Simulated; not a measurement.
# C3H3: vertical energies of changing the electron count from a Python script

What does it cost to change the electron count of C3H3? A script is to give vertical energies of changing the electron count; the system is C3H3. SMILES: C#C[CH2].

All numbers are computed with the Python package of the program. Level of theory: Hartree-Fock/def2-SVPD.

## Step 1: The system

Bond lengths: C1–C2 1.205 Å, C2–C3 1.463 Å, C1–H4 1.058 Å, C3–H5 1.109 Å, C3–H6 1.109 Å. Angles: C1–C2–C3 180.0°, C2–C1–H4 180.0°, C2–C3–H5 109.5°, C2–C3–H6 109.5°, H5–C3–H6 109.5°.

No structure file is read: the coordinates are typed or built in the script.

## Step 2: The script

File run_ip.py:

```python
"""Removing and adding an electron on C3H3 at fixed geometry."""

import dft


def single_point(molecule, charge=0, unpaired=0):
    calc = (
        molecule.calculation()
        .basis(gaussian="def2-SVPD")
        .functional("HF")
    )
    if charge:
        calc = calc.charge(charge)
    if unpaired:
        calc = calc.spin("collinear", total=unpaired)
    return calc.run().report["free_energy_ev"]

system = (
    dft.Crystal.molecule()
    .atom("C", (1.4668, -0.2017, 0.1873))
    .atom("C", (0.2856, 0.0367, 0.1549))
    .atom("C", (-1.148, 0.3262, 0.1157))
    .atom("H", (2.5038, -0.4111, 0.2157))
    .atom("H", (-1.3896, 0.8747, -0.8179))
    .atom("H", (-1.7187, -0.6248, 0.1442))
)

# total-energy differences at one geometry
parent = single_point(system, 0, 1)
cation = single_point(system, 1, 0)
print(f"E(N)   = {parent:.5f} eV")
print(f"E(N-1) = {cation:.5f} eV  (0 unpaired)")
print(f"vertical ionisation energy {cation - parent:.3f} eV")
other = single_point(system, 1, 2)
print(f"to the state with 2 unpaired electrons: {other - parent:.3f} eV")
anion = single_point(system, -1, 0)
print(f"E(N+1) = {anion:.5f} eV  (0 unpaired)")
print(f"vertical electron affinity {parent - anion:.3f} eV" + ("" if anion < parent else " (unbound in this basis)"))
print(f"fundamental gap IP - EA = {cation + anion - 2 * parent:.3f} eV")
```

## Step 3: The input behind the calls

The package turns the script's settings into the engine's input (first run):

```yaml
crystal:
  periodic: [false, false, false]
  atoms:
    - { symbol: C, position_ang: [1.4668, -0.2017, 0.1873] }
    - { symbol: C, position_ang: [0.2856, 0.0367, 0.1549] }
    - { symbol: C, position_ang: [-1.148, 0.3262, 0.1157] }
    - { symbol: H, position_ang: [2.5038, -0.4111, 0.2157] }
    - { symbol: H, position_ang: [-1.3896, 0.8747, -0.8179] }
    - { symbol: H, position_ang: [-1.7187, -0.6248, 0.1442] }
basis:
  gaussian:
    orbitals: def2-SVPD
hamiltonian:
  xc: hf
magnetization:
  spin_polarized: true
  initial_magnetization: 1.0
```

## Step 4: Launch

Command:

```
$ python run_ip.py
```

**Question.** What results will this script give? Wanted: vertical ionisation energy; vertical electron affinity.

The runs gave:

| quantity | value |
| --- | --- |
| vertical ionisation energy | 9.363 eV |
| vertical electron affinity | -0.505 eV |
| runs compared | 4 |

In words: The ionisation energy is a difference of two total energies at the neutral geometry. A measured ionisation energy of C3H3 is 8.7 eV (“Decomposition of Picolyl Radicals at High Temperature: A Mass Selective Threshold Photoelectron Spectroscopy Study”, 2019, pmc:6972682); the calculated 9.36 eV misses it by +7.6 %. The calculated value is vertical, at the geometry of the script. The added electron isn't bound in this basis, so the negative affinity reflects the basis as much as the molecule. All 4 runs converged (14 to 84 cycles). Notes:
- The geometry is a force-field or estimated start, not a minimum of this method, and the basis set is short of its limit. All parts are taken at fixed geometry, without zero-point energy. At an unrelaxed start these energies can be a whole eV from those at the minimum, and a small affinity can change sign.
- The run takes the species as open-shell (spin multiplicity 2), which needn't be its ground state.
- Only the spin states typed were run; another state of an ion can lie lower, by up to an eV or two.
- A negative electron affinity means that the anion is unbound here; its size hangs on the basis and tends to about zero as the basis grows, and so does its part in any gap built on it.

**Sources of the measured values.**

Propargyl radical, C₃H₃: measured properties of the free and matrix-isolated molecule

Propargyl, H₂C–C≡CH, is a planar, resonance-stabilized radical whose unpaired electron is shared between the CH₂ carbon and the terminal acetylenic carbon. Its nearly linear carbon chain makes it a near-prolate top with one large and two small, nearly equal rotational constants.

For the gas-phase ground vibrational state, a combined fit to laboratory and interstellar rotational lines gives B = 9523.6746 ± 0.0041 MHz and C = 9206.8776 ± 0.0041 MHz (3σ) [1]. Earlier high-resolution infrared work gave A = 9.60847 ± 0.00018 cm⁻¹ and (B+C)/2 = 0.312386 ± 0.000012 cm⁻¹ (1σ), as quoted in [2]; the latter agrees with the rotational fit within its uncertainty.

The rotational fit also shows hyperfine coupling at both ends of the chain. The Fermi contact constants are −54.20 ± 0.12 MHz for the two equivalent methylenic hydrogens and −36.322 ± 0.025 MHz for the acetylenic one [1]. The dipolar components are T_aa = 17.400 ± 0.026 and T_bb = −17.220 ± 0.038 MHz for the acetylenic hydrogen, and T_aa = −14.122 ± 0.020 MHz for the methylenic ones (all 3σ) [1].

The dipole moment is small: Stark spectra in superfluid helium droplets, fitted with a rotational temperature of 0.37 K, give −0.150 ± 0.005 D, the magnitude being measured and the sign taken from ab initio calculation [2]. The equal magnitude adopted from earlier work in [1] appears to be the same determination.

The acetylenic C–H stretch has its band origin at 3322.292 ± 0.010 cm⁻¹ in the gas phase, quoted from earlier work, and at 3322.15 ± 0.01 cm⁻¹ in helium droplets [2]. In an argon matrix at 4 K, a band at 3309 cm⁻¹ is assigned to propargyl formed by pyrolysis of 2-cyclopentenone [4]; its lower position is probably a matrix shift. Earlier rare-gas matrix work also identified bands at 484 and 686 cm⁻¹ [2]. A harmonic calculation should place the C–H stretch roughly 130 cm⁻¹ above the observed fundamental.

The adiabatic ionization energy is 8.70 eV, from a strong band in the mass-selected threshold photoelectron spectrum of pyrolysis products, assigned with the help of a Franck–Condon simulation [3].

Sources

[1] "Detection of the propargyl radical at lambda 3 mm" (2021, arXiv:2112.05370)
[2] "Free Radicals in Superfluid Liquid Helium Nanodroplets: A Pyrolysis Source for the Production of Propargyl Radical" (2006, arXiv:physics/0608086)
[3] "Decomposition of Picolyl Radicals at High Temperature: A Mass Selective Threshold Photoelectron Spectroscopy Study" (2019, doi:10.1002/chem.201903937)
[4] "Thermal Decomposition of 2-Cyclopentenone" (2024, doi:10.1021/acs.jpca.4c05532)

“Decomposition of Picolyl Radicals at High Temperature: A Mass Selective Threshold Photoelectron Spectroscopy Study”, 2019, pmc:6972682 reports, for the gas of C3H3: ionisation energy 8.7 eV (adiabatic).

Cost: 5 timed runs behind this (inputs of 6 atoms) took 0.37 to 3.7 s of wall time each (median 0.94 s), on one thread of Arm Neoverse V2. The hosts were shared with other jobs. The program was a development build.
